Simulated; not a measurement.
# SiH (doublet): one geometry, many settings at distance Si1–H2 = 1.532 Å

What do other methods and options give for SiH (doublet) at this geometry, and how long do they take?

The runs use an electronic-structure code, Gaussian basis; the settings change from run to run.

22 further runs of the same task are left out: 1 for a known fault of the program, 19 that didn't finish, 2 set aside as unsound or not needed.

## (1) The system

The geometry derives from a PBE0/def2-TZVP stationary point (not a proven minimum). One bond is set to the value named and the two fragments are kept rigid.

2 atoms, charge 0, spin multiplicity 2.

Atoms are counted from 1 here; the program's logs count them from 0.

Bond lengths: Si1–H2 1.532 Å.

Coordinates:

```
Si    0.00000    0.00000    0.00000
H     0.00000    0.00000    1.53171
```

## (2) FCI/STO-3G

in.yaml reads:

```yaml
crystal:
  periodic: [false, false, false]
  atoms:
    - {symbol: Si, position_ang: [0.000000, 0.000000, 0.000000]}
    - {symbol: H, position_ang: [0.000000, 0.000000, 1.531705]}
basis:
  gaussian: {orbitals: STO-3G}
magnetization: {spin_polarized: false, initial_magnetization: 1}
correlation: {method: fci, electrons: outside_noble_gas}
output: {forces: true}
```

Run with:

```bash
> dft run in.yaml --threads 1 --pin off --events-out ev --progress --plain --max-ram 2393MiB
```

Standard output:

```text
Functional definition: HF
  name "HF"
  cite "Fock, Z. Phys. 61, 126 (1930) doi:10.1007/BF01340294"
  parent pbe
  exchange = exact_x
  correlation = 0
144 factors; integrals over basis functions are off by at most 2.3e-8 eV
mean field evaluation 1: about -7783.8972 eV, gradient 3.8e0 eV
mean field evaluation 2: about -7783.8998 eV, gradient 3.7e0 eV
mean field evaluation 4: about -7783.9862 eV, gradient 7.4e-2 eV
mean field evaluation 8: about -7783.9861 eV, gradient 4.1e-6 eV
mean field -7783.98610639 eV, -286.0562132345 hartree, gradient 4.1e-6 eV, S^2 0.750000; 2 other end points of the search recorded, 0 dependent functions left out
mean field evaluation 16: about -7783.9972 eV, gradient 6.7e-1 eV
5 core orbitals not correlated: weight in the atoms' cores, before any rotation towards them, 1.000 or more for the frozen orbitals, at most 0.000 for the correlated occupied ones
reference -7783.98610639 eV, -286.0562132345 hartree; 3, 2 occupied and 2, 3 virtual orbitals, 144 factors
state -7784.94657951 eV, -286.0915099707 hartree
the calculation of the forces begins
mean field evaluation 32: about -7783.9861 eV, gradient 4.1e-6 eV
Total energy: -7784.94657951 eV, -286.0915099707 hartree
Atom 0 at     0.000000     0.000000     0.000000 Å, force     0.000000    -0.000000     0.564353 eV/Å
Atom 1 at     0.000000     0.000000     1.531705 Å, force    -0.000000     0.000000    -0.564353 eV/Å
Dipole moment:     0.000000     0.000000    -0.045872 e Å
```

Run time: 0.06 s. Hardware: 1 thread of Arm Neoverse V2, shared host.

From the report: 24 determinants, symmetry B1.

## (3) CCSDT(Q) on ROHF/def2-SVP

in.yaml reads:

```yaml
crystal:
  periodic: [false, false, false]
  atoms:
    - {symbol: Si, position_ang: [0.000000, 0.000000, 0.000000]}
    - {symbol: H, position_ang: [0.000000, 0.000000, 1.531705]}
basis:
  gaussian: {orbitals: def2-SVP}
magnetization: {spin_polarized: false, initial_magnetization: 1}
correlation: {method: ccsdt_q, electrons: outside_noble_gas}
output: {forces: true}
```

Same command.

Standard output, shortened:

```text
Functional definition: HF
  name "HF"
  cite "Fock, Z. Phys. 61, 126 (1930) doi:10.1007/BF01340294"
  parent pbe
[...]
328 factors; integrals over basis functions are off by at most 1.1e-7 eV
[...]
mean field -7873.07278620 eV, -289.3300883326 hartree, gradient 1.2e-6 eV, S^2 0.750000; 2 other end points of the search recorded, 0 dependent functions left out
5 core orbitals not correlated: weight in the atoms' cores, before any rotation towards them, 1.000 or more for the frozen orbitals, at most 0.000 for the correlated occupied ones
reference -7873.07278620 eV, -289.3300883326 hartree; 3, 2 occupied and 15, 16 virtual orbitals, 328 factors
second order -1.78321287 eV of doubles, -0.05950525 eV of singles
cycle   1  -2.27235695 eV  change   -4.3e-1 eV  update   6.1e-2
[...]
cycle  14  -2.53258062 eV  change   -2.9e-7 eV  update   1.5e-7
perturbative correction -0.00102348 eV, -0.0000376124 hartree
[...]
Total energy: -7875.60639031 eV, -289.4231965660 hartree
Atom 0 at     0.000000     0.000000     0.000000 Å, force    -0.000000     0.000000     0.032310 eV/Å
Atom 1 at     0.000000     0.000000     1.531705 Å, force     0.000000    -0.000000    -0.032310 eV/Å
Dipole moment:     0.000000     0.000000     0.034600 e Å
```

It took 3.8 s on 1 thread of Arm Neoverse V2, shared host.

From the report: correlation -2.5336 eV; T1 0.021; largest double amplitude 0.09.

## (4) CCSDT(Q)/B on ROHF/cc-pVTZ

in.yaml reads:

```yaml
crystal:
  periodic: [false, false, false]
  atoms:
    - {symbol: Si, position_ang: [0.000000, 0.000000, 0.000000]}
    - {symbol: H, position_ang: [0.000000, 0.000000, 1.531705]}
basis:
  gaussian: {orbitals: cc-pVTZ}
magnetization: {spin_polarized: false, initial_magnetization: 1}
correlation: {method: ccsdt_q_b, electrons: valence, diis_vectors: 12}
```

The command is unchanged.

Standard output, shortened:

```text
Functional definition: HF
  name "HF"
  cite "Fock, Z. Phys. 61, 126 (1930) doi:10.1007/BF01340294"
  parent pbe
[...]
521 factors; integrals over basis functions are off by at most 2.2e-7 eV
[...]
mean field -7875.89879012 eV, -289.4339420611 hartree, gradient 2.5e-6 eV, S^2 0.750000; 2 other end points of the search recorded, 0 dependent functions left out
[...]
5 core orbitals not correlated: weight in the atoms' cores, before any rotation towards them, 1.000 or more for the frozen orbitals, at most 0.000 for the correlated occupied ones
reference -7875.89879012 eV, -289.4339420611 hartree; 3, 2 occupied and 40, 41 virtual orbitals, 521 factors
second order -2.27781243 eV of doubles, -0.07045497 eV of singles
cycle   1  -2.77821047 eV  change   -4.3e-1 eV  update   6.4e-2
[...]
cycle  14  -3.08446333 eV  change   -2.8e-7 eV  update   3.3e-7
perturbative correction -0.00225498 eV, -0.0000828690 hartree
Total energy: -7878.98550843 eV, -289.5473768666 hartree
```

It took 8 s on 1 thread of Arm Neoverse V2, shared host.

From the report: correlation -3.0867 eV; T1 0.023; largest double amplitude 0.08.

## (5) CCSDT/cc-pVTZ

in.yaml reads:

```yaml
crystal:
  periodic: [false, false, false]
  atoms:
    - {symbol: Si, position_ang: [0.000000, 0.000000, 0.000000]}
    - {symbol: H, position_ang: [0.000000, 0.000000, 1.531705]}
basis:
  gaussian: {orbitals: cc-pVTZ}
magnetization: {spin_polarized: true, initial_magnetization: 1}
hamiltonian: {xc: {name: PBE0}}
correlation: {method: ccsdt, electrons: outside_noble_gas}
accuracy: high
scf: {lower_state_search: off}
output: {forces: true}
```

The command is unchanged.

Standard output, shortened:

```text
Functional definition: PBE0
  name "PBE0"
  cite "Adamo & Barone, J. Chem. Phys. 110, 6158 (1999) doi:10.1063/1.478522"
  cite "Perdew, Burke & Ernzerhof, Phys. Rev. Lett. 77, 3865 (1996) doi:10.1103/PhysRevLett.77.3865"
  parent pbe
[...]
627 factors; integrals over basis functions are off by at most 3.9e-9 eV
[...]
mean field -7887.71483976 eV, -289.8681738762 hartree, gradient 3.0e-8 eV, S^2 0.757264; 0 other end points of the search recorded, 0 dependent functions left out
5 core orbitals not correlated: weight in the atoms' cores, before any rotation towards them, 1.000 or more for the frozen orbitals, at most 0.000 for the correlated occupied ones
reference -7875.89056251 eV, -289.4336397018 hartree; 3, 2 occupied and 40, 41 virtual orbitals, 627 factors
second order -2.28998336 eV of doubles, -0.06695378 eV of singles
cycle   1  -2.74725234 eV  change   -3.9e-1 eV  update   6.2e-2
[...]
cycle  25  -3.04524601 eV  change  -2.3e-10 eV  update  3.6e-10
[...]
Total energy: -7878.93580852 eV, -289.5455504284 hartree
Atom 0 at     0.000000     0.000000     0.000000 Å, force     0.000000    -0.000000     0.036654 eV/Å
Atom 1 at     0.000000     0.000000     1.531705 Å, force     0.000000    -0.000000    -0.036654 eV/Å
Dipole moment:     0.000000    -0.000000     0.024823 e Å
Checks for a lower state left out: starts, cluster_reference, orbital_swaps, neighbouring_geometries, increment
```

Run time: 40 s. Hardware: 1 thread of Arm Neoverse V2, shared host; peak memory 0.47 GiB.

From the report: ⟨S²⟩ of the determinant 0.757 (pure doublet: 0.75); correlation -3.0452 eV; T1 0.010; largest double amplitude 0.08. The orbitals are Kohn-Sham ones, so correlation energy and T1 don't compare with those on Hartree-Fock orbitals.

## (6) CCSDT on ROHF/def2-SVPD

in.yaml reads:

```yaml
crystal:
  periodic: [false, false, false]
  atoms:
    - {symbol: Si, position_ang: [0.000000, 0.000000, 0.000000]}
    - {symbol: H, position_ang: [0.000000, 0.000000, 1.531705]}
basis:
  gaussian: {orbitals: def2-SVPD}
magnetization: {spin_polarized: false, initial_magnetization: 1}
correlation: {method: ccsdt, electrons: all}
scf: {lower_state_search: full}
output: {forces: true}
```

Same command.

Standard output, shortened:

```text
Functional definition: HF
  name "HF"
  cite "Fock, Z. Phys. 61, 126 (1930) doi:10.1007/BF01340294"
  parent pbe
[...]
459 factors; integrals over basis functions are off by at most 8.6e-8 eV
[...]
mean field -7873.09933925 eV, -289.3310641390 hartree, gradient 2.3e-6 eV, S^2 0.750000; 5 other end points of the search recorded, 0 dependent functions left out
[...]
reference -7873.09933925 eV, -289.3310641390 hartree; 8, 7 occupied and 24, 25 virtual orbitals, 459 factors
second order -2.14173560 eV of doubles, -0.06780088 eV of singles
cycle   1  -2.65183612 eV  change   -4.4e-1 eV  update   6.4e-2
[...]
cycle  14  -2.94234343 eV  change    2.5e-7 eV  update   4.1e-7
[...]
Total energy: -7876.04168268 eV, -289.4391932659 hartree
Atom 0 at     0.000000     0.000000     0.000000 Å, force     0.000000    -0.000000     0.029404 eV/Å
Atom 1 at     0.000000     0.000000     1.531705 Å, force    -0.000000     0.000000    -0.029404 eV/Å
Dipole moment:     0.000000     0.000000     0.007528 e Å
```

It took 64 s on 1 thread of Arm Neoverse V2, shared host; peak memory 1.4 GiB.

From the report: correlation -2.9423 eV; T1 0.013; largest double amplitude 0.09.

## (7) All runs side by side

Where basis and cores are those of an earlier FCI/cc-pVTZ run (-7878.9859 eV), and the state is the same kind, the miss against it is given.

| level | correlated | functions | energy (eV) | from FCI (meV) | time |
| --- | --- | --- | --- | --- | --- |
| FCI/STO-3G | outside noble gas | 10 | -7784.9466 |  | 0.06 s |
| CCSDT(Q) on ROHF/def2-SVP | outside noble gas | 23 | -7875.6064 |  | 3.8 s |
| CCSDT(Q)/B on ROHF/cc-pVTZ | valence | 48 | -7878.9855 | 0.4 | 8 s |
| CCSDT/cc-pVTZ (on PBE0 orbitals) | outside noble gas | 48 | -7878.9358 | 50.1 | 40 s |
| CCSDT on ROHF/def2-SVPD | all | 32 | -7876.0417 |  | 64 s |

## (8) What came out

| quantity | value |
| --- | --- |
| runs | 5 |
| quickest | FCI/STO-3G, 0.06 s |
| slowest | CCSDT on ROHF/def2-SVPD, 64 s |

In words: Total energies in different bases, with other cores or another treatment of relativity can't be set against each other. CCSDT on ROHF/def2-SVPD took 1059 times as long as FCI/STO-3G; the jobs differ in more than the method. Among the correlated runs with a miss given, it spans +0 to +50 meV. Cores frozen from Kohn-Sham orbitals shift the total energy.
